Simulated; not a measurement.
FePt (L1₀ or tetragonal B2, P4/mmm), the unnamed program at the PBEsol level (PAW), all energies at zero smearing, with the estimated change up to a 700 eV cutoff added, with one set of potentials and settings (totals compare only within such a set). Cell of 2 atoms (1 Fe, 1 Pt): -16834.648 eV.

```json
[
 {"element": "Fe", "reference phase": "Im-3m, 1 atoms in the cell, spin-polarised", "E (eV/atom)": "-4448.8575"},
 {"element": "Pt", "reference phase": "Fm-3m, 1 atoms in the cell", "E (eV/atom)": "-12385.3838"}
]
```

Formation energy per atom, worked out: (-16834.648 − 1×(-4448.8575) − 1×(-12385.3838))/2 = -0.203 eV/atom (-20 kJ per mol of atoms), at 0 K, without zero-point energy or fitted corrections.

Measured, for comparison: ΔH_f (eV/atom) -0.24 [room temperature; 298 K; as given in Amanda Wang, Ryan Kingsbury, Matthew McDermott et al., Scientific Reports (2021), doi:10.1038/s41598-021-94550-5] against -0.20. The calculation is for a static lattice.

The cell was relaxed with PBEsol under the symmetry of its start. The final state is ferromagnetic, chosen from 5 collinear starts compared on coarse meshes (ties went to the first, and starts can fall back to one state), not a proven ground state. Textbook magnetic order: ferromagnetic. The references are the lowest solids computed at this level, not always the standard phases. Scalar-relativistic: spin–orbit coupling is off unless named, which matters more the heavier the elements.

Potentials: the earlier of the program's two PAW sets. The files were generated under PBE; for other functionals the program regenerates the frozen cores, and for LDA and PBEsol the local potential too.
